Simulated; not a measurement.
## Computed properties of Sr3SbN

Sr3SbN:
```cif
data_NSbSr3
_chemical_formula_sum 'Sr3 Sb1 N1'
_space_group_name_H-M_alt 'P 1'
_space_group_IT_number 1
_cell_length_a 5.07151
_cell_length_b 5.07151
_cell_length_c 5.07151
_cell_angle_alpha 90.000
_cell_angle_beta 90.000
_cell_angle_gamma 90.000
loop_
_space_group_symop_operation_xyz
  'x, y, z'
loop_
_atom_site_label
_atom_site_type_symbol
_atom_site_fract_x
_atom_site_fract_y
_atom_site_fract_z
_atom_site_occupancy
Sr1 Sr 0.00000 0.50000 0.50000 1
Sr2 Sr 0.50000 0.00000 0.50000 1
Sr3 Sr 0.50000 0.50000 0.00000 1
Sb1 Sb 0.00000 0.00000 0.00000 1
N1 N 0.50000 0.50000 0.50000 1
```

Space group Pm-3m (No. 221), anti-perovskite; conventional cell a = 5.072 Å, b = 5.072 Å, c = 5.072 Å, α = 90.00°, β = 90.00°, γ = 90.00°.

Method: LDA (plane waves, PAW). The cell and atoms are relaxed at this level. Other levels are named where they apply.

### Cell and energy

- Volume per atom: 26.09 Å³
- Density: 5.07 g/cm³
- Formation energy from the elements (no fitted shifts): -1.10 eV/atom

### Electronic structure

- Band gap: 0.10 eV (direct)
- Valence-band maximum: at Γ
- Conduction-band minimum: at Γ
- Electron effective mass, band 1 of 2 at the edge: 0.66 along [100], 0.19 along [110], 0.11 along [111] (mₑ)
- Electron effective mass, band 2 of 2 at the edge: 0.061 along [100], 0.079 along [110], 0.11 along [111] (mₑ)
- Hole effective mass, band 1 of 3 at the edge: 0.36 along [100], 0.36 along [110], 0.16 along [111] (mₑ)
- Hole effective mass, band 2 of 3 at the edge: 0.065 along [100], 0.100 along [110], 0.12 along [111] (mₑ)
- Hole effective mass, band 3 of 3 at the edge: 0.36 along [100], 0.12 along [110], 0.16 along [111] (mₑ)

### Mechanics

- Bulk modulus (Birch–Murnaghan fit) = 55.0 GPa
- Pressure derivative B′ = 4.1
- Elastic constants (relaxed ions, GPa) = C11 = 122, C12 = 21.8, C44 = 40.4
- Mechanical stability = stable (all eigenvalues of C positive)
- Hill bulk and shear moduli = 55.3 and 44.1 GPa
- Young's modulus = 105 GPa
- Poisson's ratio = 0.19
- Debye temperature from the elastic constants = 326 K

### Phonons

- Highest zone-centre frequency (without LO–TO term): 243 cm⁻¹
- Zone-centre stability: no imaginary mode at Γ

Measured values beside these (the calculation is for a static lattice, so differences also hold thermal and zero-point effects unless the basis says static lattice):

| quantity | measured | LDA | basis and source |
|---|---|---|---|
| gap (eV) | 1.15 | 0.10 (no spin–orbit coupling) | temperature not stated; phase assumed; as given in arXiv:2404.16494 |

The workflow started from a Materials Project entry (that database holds measured and hypothetical structures alike); the Crystallography Open Database copy checked does not list it. Its standing as an ambient phase is unchecked. The LDA relaxation kept the symmetry of its start. The references are the lowest solids computed at this level, not always the standard phases (solids in place of the gases). Scalar-relativistic: spin–orbit coupling is off unless named, which matters more the heavier the elements.

Potentials: the later of the program's two PAW sets.
